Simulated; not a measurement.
# CO (singlet): correlated methods under varied settings at distance O1–C2 = 1.230 Å

Aim: run CO (singlet) at one geometry under a spread of methods and options, and see what each costs and gives.

Computed with an electronic-structure code, Gaussian basis. Level: the settings change from run to run.

22 further runs of the same task are left out: 15 that didn't finish, 7 set aside as unsound or not needed.

**1. The system**

The geometry derives from a PBE0/def2-TZVP stationary point (not a proven minimum). One bond is set to the value named and the two fragments are kept rigid.

2 atoms, charge 0, spin multiplicity 1.

Atoms are counted from 1 here; the program's logs count them from 0.

Bond lengths: O1–C2 1.230 Å.

**2. FCI/STO-3G**

Contents of in.yaml:

```yaml
crystal:
  periodic: [false, false, false]
  atoms:
    - {symbol: O, position_ang: [0.000000, 0.000000, 0.000000]}
    - {symbol: C, position_ang: [0.000000, 0.000000, 1.230000]}
basis:
  gaussian: {orbitals: STO-3G, fitting: {mean_field: def2-universal-jkfit}}
correlation: {method: fci, electrons: outside_noble_gas}
accuracy: high
```

Run with:

```
dft run in.yaml --threads 1 --pin off --events-out ev --progress --plain --max-ram 2393MiB
```

Output:

```text
Functional definition: HF
  name "HF"
  cite "Fock, Z. Phys. 61, 126 (1930) doi:10.1007/BF01340294"
  parent pbe
  exchange = exact_x
  correlation = 0
152 factors; integrals over basis functions are off by at most 5.1e-3 eV
mean field evaluation 1: about -3024.6279 eV, gradient 2.3e1 eV
mean field evaluation 2: about -3024.5267 eV, gradient 2.7e1 eV
mean field evaluation 4: about -3026.1435 eV, gradient 6.2e-2 eV
mean field -3026.14349818 eV, -111.2087223643 hartree, gradient 3.0e-8 eV, S^2 0.000000; 0 other end points of the search recorded, 0 dependent functions left out
2 core orbitals not correlated: weight in the atoms' cores, before any rotation towards them, 1.000 or more for the frozen orbitals, at most 0.000 for the correlated occupied ones
reference -3026.14349818 eV, -111.2087223643 hartree; 5, 5 occupied and 3, 3 virtual orbitals, 152 factors
state -3030.53853171 eV, -111.3702368675 hartree
Total energy: -3030.53853171 eV, -111.3702368675 hartree
```

Run time: 0.15 s. Hardware: 1 thread of Arm Neoverse V2, shared host.

From the report: 792 determinants, symmetry A1.

**3. NEVPT2(6,5)/6-31G**

Contents of in.yaml:

```yaml
crystal:
  periodic: [false, false, false]
  atoms:
    - {symbol: O, position_ang: [0.000000, 0.000000, 0.000000]}
    - {symbol: C, position_ang: [0.000000, 0.000000, 1.230000]}
basis:
  gaussian: {orbitals: 6-31G}
correlation: {method: sc_nevpt2, electrons: all, active_space: {window: {electrons: 6, orbitals: 5}}}
```

The command is unchanged.

Output:

```text
Functional definition: HF
  name "HF"
  cite "Fock, Z. Phys. 61, 126 (1930) doi:10.1007/BF01340294"
  parent pbe
  exchange = exact_x
  correlation = 0
202 factors; integrals over basis functions are off by at most 2.0e-4 eV
mean field evaluation 1: about -3063.4940 eV, gradient 2.9e1 eV
mean field evaluation 2: about -3063.5022 eV, gradient 2.9e1 eV
mean field evaluation 4: about -3065.3013 eV, gradient 1.3e0 eV
mean field evaluation 8: about -3065.3083 eV, gradient 4.5e-4 eV
a density is far from that of the atoms, so the factors are made again for it
225 factors; integrals over basis functions are off by at most 4.8e-5 eV
mean field evaluation 16: about -3063.4940 eV, gradient 2.9e1 eV
mean field -3065.30856138 eV, -112.6480118900 hartree, gradient 3.4e-6 eV, S^2 0.000000; 1 other end points of the search recorded, 0 dependent functions left out
reference -3065.30856138 eV, -112.6480118900 hartree; 7, 7 occupied and 11, 11 virtual orbitals, 225 factors
state -3067.94684187 eV, -112.7449669097 hartree
state -3067.94684187 eV, -112.7449669097 hartree; corrected -3071.34402577 eV, -112.8698111155 hartree
Total energy: -3071.34402577 eV, -112.8698111155 hartree
```

It took 0.15 s on 1 thread of Arm Neoverse V2, shared host.

From the report: 28 determinants; active occupations 1.98, 1.93, 1.93, 0.08, 0.08.

**4. CASSCF(2,4)/STO-3G**

Contents of in.yaml:

```yaml
crystal:
  periodic: [false, false, false]
  atoms:
    - {symbol: O, position_ang: [0.000000, 0.000000, 0.000000]}
    - {symbol: C, position_ang: [0.000000, 0.000000, 1.230000]}
basis:
  gaussian: {orbitals: STO-3G}
correlation: {active_space: {window: {electrons: 2, orbitals: 4}}}
scf: {lower_state_search: off}
```

Same command.

Output:

```text
Functional definition: HF
  name "HF"
  cite "Fock, Z. Phys. 61, 126 (1930) doi:10.1007/BF01340294"
  parent pbe
  exchange = exact_x
  correlation = 0
these checks for a lower state are left out or cut short: stability, starts, cluster_reference, orbital_swaps, neighbouring_geometries, increment
136 factors; integrals over basis functions are off by at most 1.2e-5 eV
mean field evaluation 1: about -3024.6125 eV, gradient 2.3e1 eV
mean field evaluation 2: about -3024.6270 eV, gradient 2.3e1 eV
mean field evaluation 4: about -3026.1382 eV, gradient 8.3e-1 eV
mean field evaluation 8: about -3026.1387 eV, gradient 3.7e-6 eV
mean field -3026.13867810 eV, -111.2085452297 hartree, gradient 2.2e-6 eV, S^2 0.000000; 0 other end points of the search recorded, 0 dependent functions left out
reference -3026.13867810 eV, -111.2085452297 hartree; 7, 7 occupied and 3, 3 virtual orbitals, 136 factors
state -3026.63620721 eV, -111.2268290871 hartree
Total energy: -3026.63620721 eV, -111.2268290871 hartree
Checks for a lower state left out: stability, starts, cluster_reference, orbital_swaps, neighbouring_geometries, increment
```

Wall time 0.06 s (1 thread of Arm Neoverse V2, shared host).

From the report: 16 determinants; active occupations 1.96, 0.02, 0.02, 0.00.

**5. CCSD on UHF/cc-pVTZ**

Contents of in.yaml:

```yaml
crystal:
  periodic: [false, false, false]
  atoms:
    - {symbol: O, position_ang: [0.000000, 0.000000, 0.000000]}
    - {symbol: C, position_ang: [0.000000, 0.000000, 1.230000]}
basis:
  gaussian: {orbitals: cc-pVTZ}
magnetization: {spin_polarized: true, initial_magnetization: 0}
correlation: {method: ccsd, electrons: outside_noble_gas}
scf: {lower_state_search: off}
output: {forces: true}
```

Same command.

Output, shortened:

```text
Functional definition: HF
  name "HF"
  cite "Fock, Z. Phys. 61, 126 (1930) doi:10.1007/BF01340294"
  parent pbe
[...]
364 factors; integrals over basis functions are off by at most 9.8e-4 eV
[...]
mean field -3068.05776185 eV, -112.7490431436 hartree, gradient 1.1e-6 eV, S^2 0.000000; 0 other end points of the search recorded, 0 dependent functions left out
2 core orbitals not correlated: weight in the atoms' cores, before any rotation towards them, 1.000 or more for the frozen orbitals, at most 0.000 for the correlated occupied ones
reference -3068.05776185 eV, -112.7490431436 hartree; 5, 5 occupied and 53, 53 virtual orbitals, 364 factors
second order -10.13576687 eV of doubles, -0.00000000 eV of singles
cycle   1  -9.53622214 eV  change    6.0e-1 eV  update   1.2e-1
[...]
cycle  11  -10.08926870 eV  change   -7.1e-7 eV  update   4.0e-7
[...]
Total energy: -3078.14703054 eV, -113.1198169294 hartree
Atom 0 at     0.000000     0.000000     0.000000 Å, force     0.000000    -0.000000     8.969900 eV/Å
Atom 1 at     0.000000     0.000000     1.230000 Å, force    -0.000000     0.000000    -8.969900 eV/Å
Dipole moment:     0.000000     0.000000     0.050354 e Å
Checks for a lower state left out: starts, cluster_reference, orbital_swaps, neighbouring_geometries, increment
```

Run time: 3.4 s. Hardware: 1 thread of Arm Neoverse V2, shared host.

From the report: ⟨S²⟩ of the determinant 0.000 (pure singlet: 0.00); correlation -10.0893 eV; T1 0.025; largest double amplitude 0.08.

**6. CCSDT/6-31G**

Contents of in.yaml:

```yaml
crystal:
  periodic: [false, false, false]
  atoms:
    - {symbol: O, position_ang: [0.000000, 0.000000, 0.000000]}
    - {symbol: C, position_ang: [0.000000, 0.000000, 1.230000]}
basis:
  gaussian: {orbitals: 6-31G}
magnetization: {spin_polarized: true, initial_magnetization: 0}
hamiltonian: {xc: {name: PBE}}
correlation: {method: ccsdt, electrons: all}
```

The command is unchanged.

Output, shortened:

```text
Functional definition: PBE
  name "PBE"
  cite "Perdew, Burke & Ernzerhof, Phys. Rev. Lett. 77, 3865 (1996) doi:10.1103/PhysRevLett.77.3865"
  parent pbe
[...]
342 factors; integrals over basis functions are off by at most 3.2e-8 eV
[...]
mean field -3078.46025725 eV, -113.1313277985 hartree, gradient 6.5e-7 eV, S^2 0.000000; 0 other end points of the search recorded, 0 dependent functions left out
reference -3064.84865931 eV, -112.6311108007 hartree; 7, 7 occupied and 11, 11 virtual orbitals, 342 factors
second order -6.99156782 eV of doubles, -0.43866462 eV of singles
cycle   1  -5.77377465 eV  change     1.6e0 eV  update   1.8e-1
[...]
cycle  12  -6.83534101 eV  change    1.2e-6 eV  update   9.5e-7
Total energy: -3071.68400032 eV, -112.8823049496 hartree
```

Run time: 1.6 s. Hardware: 1 thread of Arm Neoverse V2, shared host.

From the report: ⟨S²⟩ of the determinant 0.000 (pure singlet: 0.00); correlation -6.8353 eV; T1 0.009; largest double amplitude 0.10. The orbitals are Kohn-Sham ones, so correlation energy and T1 don't compare with those on Hartree-Fock orbitals.

**7. CASSCF(8,6)/cc-pVDZ**

Contents of in.yaml:

```yaml
crystal:
  periodic: [false, false, false]
  atoms:
    - {symbol: O, position_ang: [0.000000, 0.000000, 0.000000]}
    - {symbol: C, position_ang: [0.000000, 0.000000, 1.230000]}
basis:
  gaussian: {orbitals: cc-pVDZ}
correlation: {active_space: {window: {electrons: 8, orbitals: 6}, states: [{multiplicity: 1, weights: [1, 1, 1, 1]}, {multiplicity: 3, weights: [1]}], root: 0}}
```

The command is unchanged.

Output:

```text
Functional definition: HF
  name "HF"
  cite "Fock, Z. Phys. 61, 126 (1930) doi:10.1007/BF01340294"
  parent pbe
  exchange = exact_x
  correlation = 0
468 factors; integrals over basis functions are off by at most 1.3e-7 eV
mean field evaluation 1: about -3065.5853 eV, gradient 2.8e1 eV
mean field evaluation 2: about -3065.5885 eV, gradient 2.9e1 eV
mean field evaluation 4: about -3067.2493 eV, gradient 1.8e0 eV
mean field evaluation 8: about -3067.2607 eV, gradient 5.7e-6 eV
mean field -3067.26073363 eV, -112.7197528968 hartree, gradient 2.1e-6 eV, S^2 0.000000; 0 other end points of the search recorded, 0 dependent functions left out
reference -3067.26073363 eV, -112.7197528968 hartree; 7, 7 occupied and 21, 21 virtual orbitals, 468 factors
state -3069.43828648 eV, -112.7997764880 hartree
state -3061.40977128 eV, -112.5047339964 hartree
state -3061.33400630 eV, -112.5019496849 hartree
state -3061.23623180 eV, -112.4983565381 hartree
state -3063.94800354 eV, -112.5980123117 hartree
Total energy: -3069.43828648 eV, -112.7997764880 hartree
```

It took 0.69 s on 1 thread of Arm Neoverse V2, shared host.

From the report: 225 determinants; active occupations (of the averaged states) 1.96, 1.91, 1.77, 1.42, 0.61, 0.32.

**8. BCCD(T) on RHF/x2c-TZVPPall**

Contents of in.yaml:

```yaml
crystal:
  periodic: [false, false, false]
  atoms:
    - {symbol: O, position_ang: [0.000000, 0.000000, 0.000000]}
    - {symbol: C, position_ang: [0.000000, 0.000000, 1.230000]}
basis:
  gaussian: {orbitals: x2c-TZVPPall}
magnetization: {spin_polarized: false}
correlation: {method: bccd_t, electrons: valence, diis_vectors: 2}
```

Same command.

Output, shortened:

```text
Functional definition: HF
  name "HF"
  cite "Fock, Z. Phys. 61, 126 (1930) doi:10.1007/BF01340294"
  parent pbe
[...]
403 factors; integrals over basis functions are off by at most 9.8e-4 eV
[...]
mean field -3070.00239706 eV, -112.8205071695 hartree, gradient 1.0e-6 eV, S^2 0.000000; 0 other end points of the search recorded, 0 dependent functions left out
2 core orbitals not correlated: weight in the atoms' cores, before any rotation towards them, 1.000 or more for the frozen orbitals, at most 0.000 for the correlated occupied ones
reference -3070.00239706 eV, -112.8205071695 hartree; 5, 5 occupied and 55, 55 virtual orbitals, 403 factors
second order -10.09087355 eV of doubles, -0.00000000 eV of singles
cycle   1  -9.43469185 eV  change    6.6e-1 eV  update   1.2e-1
[...]
cycle  13  -9.99983288 eV  change   -6.2e-6 eV  update   2.7e-6
perturbative correction -0.61257229 eV, -0.0225116165 hartree
Total energy: -3080.61480223 eV, -113.2105058663 hartree
Relativity: scalar
```

Wall time 0.72 s (1 thread of Arm Neoverse V2, shared host).

From the report: correlation -10.6124 eV; largest double amplitude 0.07.

**9. HF/6-31G**

Contents of in.yaml:

```yaml
crystal:
  periodic: [false, false, false]
  atoms:
    - {symbol: O, position_ang: [0.000000, 0.000000, 0.000000]}
    - {symbol: C, position_ang: [0.000000, 0.000000, 1.230000]}
basis:
  gaussian: {orbitals: 6-31G}
magnetization: {spin_polarized: false}
hamiltonian: {xc: hf}
accuracy: high
output: {forces: true, orbitals: {seedname: orbitals}}
```

The command is unchanged.

Output:

```text
Functional definition: HF
  name "HF"
  cite "Fock, Z. Phys. 61, 126 (1930) doi:10.1007/BF01340294"
  parent pbe
  exchange = exact_x
  correlation = 0
355 factors; integrals over basis functions are off by at most 2.6e-9 eV
mean field evaluation 1: about -3063.4940 eV, gradient 2.9e1 eV
mean field evaluation 2: about -3063.5024 eV, gradient 2.9e1 eV
mean field evaluation 4: about -3065.3016 eV, gradient 1.3e0 eV
mean field evaluation 8: about -3065.3086 eV, gradient 4.5e-4 eV
mean field -3065.30857694 eV, -112.6480124619 hartree, gradient 2.0e-8 eV, S^2 0.000000; 0 other end points of the search recorded, 0 dependent functions left out
the calculation of the forces begins
reference -3065.30857694 eV, -112.6480124619 hartree; 7, 7 occupied and 11, 11 virtual orbitals, 355 factors
Total energy: -3065.30857694 eV, -112.6480124619 hartree
Atom 0 at     0.000000     0.000000     0.000000 Å, force     0.000000    -0.000000     9.415342 eV/Å
Atom 1 at     0.000000     0.000000     1.230000 Å, force    -0.000000     0.000000    -9.415342 eV/Å
Dipole moment:     0.000000     0.000000     0.220829 e Å
```

Run time: 0.15 s. Hardware: 1 thread of Arm Neoverse V2, shared host.

**10. CCSDT(Q) on UHF/6-31G**

Contents of in.yaml:

```yaml
crystal:
  periodic: [false, false, false]
  atoms:
    - {symbol: O, position_ang: [0.000000, 0.000000, 0.000000]}
    - {symbol: C, position_ang: [0.000000, 0.000000, 1.230000]}
basis:
  gaussian: {orbitals: 6-31G}
magnetization: {spin_polarized: true, initial_magnetization: 0}
correlation: {method: ccsdt_q, electrons: valence}
scf: {lower_state_search: full}
```

The command is unchanged.

Output, shortened:

```text
Functional definition: HF
  name "HF"
  cite "Fock, Z. Phys. 61, 126 (1930) doi:10.1007/BF01340294"
  parent pbe
[...]
342 factors; integrals over basis functions are off by at most 3.2e-8 eV
[...]
mean field -3065.30857691 eV, -112.6480124605 hartree, gradient 5.8e-6 eV, S^2 0.000000; 2 other end points of the search recorded, 0 dependent functions left out
2 core orbitals not correlated: weight in the atoms' cores, before any rotation towards them, 1.000 or more for the frozen orbitals, at most 0.000 for the correlated occupied ones
reference -3065.30857691 eV, -112.6480124605 hartree; 5, 5 occupied and 11, 11 virtual orbitals, 342 factors
second order -6.24207425 eV of doubles, -0.00000000 eV of singles
cycle   1  -5.49435427 eV  change    7.5e-1 eV  update   1.5e-1
[...]
cycle  13  -6.33926734 eV  change   -1.2e-6 eV  update   5.2e-7
perturbative correction -0.02859214 eV, -0.0010507418 hartree
Total energy: -3071.67643639 eV, -112.8820269803 hartree
```

Wall time 2.9 s (1 thread of Arm Neoverse V2, shared host).

From the report: ⟨S²⟩ of the determinant 0.000 (pure singlet: 0.00); correlation -6.3679 eV; T1 0.024; largest double amplitude 0.11.

**11. All runs side by side**

Where basis and cores are those of an earlier FCI/6-31G run (-3071.6744 eV), and the state is the same kind, the miss against it is given.

```csv
level,correlated,functions,energy (eV),from FCI (meV),time
FCI/STO-3G,outside noble gas,10,-3030.5385,,0.15 s
"NEVPT2(6,5)/6-31G",all,18,-3071.3440,,0.15 s
"CASSCF(2,4)/STO-3G",,10,-3026.6362,,0.06 s
CCSD on UHF/cc-pVTZ,outside noble gas,60,-3078.1470,,3.4 s
CCSDT/6-31G (on PBE orbitals),all,18,-3071.6840,,1.6 s
"CASSCF(8,6)/cc-pVDZ (lowest root of an average)",,28,-3069.4383,,0.69 s
BCCD(T) on RHF/x2c-TZVPPall,valence,62,-3080.6148,,0.72 s
HF/6-31G,,18,-3065.3086,6365.9,0.15 s
CCSDT(Q) on UHF/6-31G,valence,18,-3071.6764,-2.0,2.9 s
```

**12. Results**

| quantity | value |
| --- | --- |
| runs | 9 |
| quickest | CASSCF(2,4)/STO-3G, 0.06 s |
| slowest | CCSD on UHF/cc-pVTZ, 3.4 s |

Total energies in different bases, with other cores or another treatment of relativity can't be set against each other. CCSD on UHF/cc-pVTZ took 57 times as long as CASSCF(2,4)/STO-3G; the jobs differ in more than the method. Hartree-Fock, CASSCF and CASCI lack dynamic correlation by design.
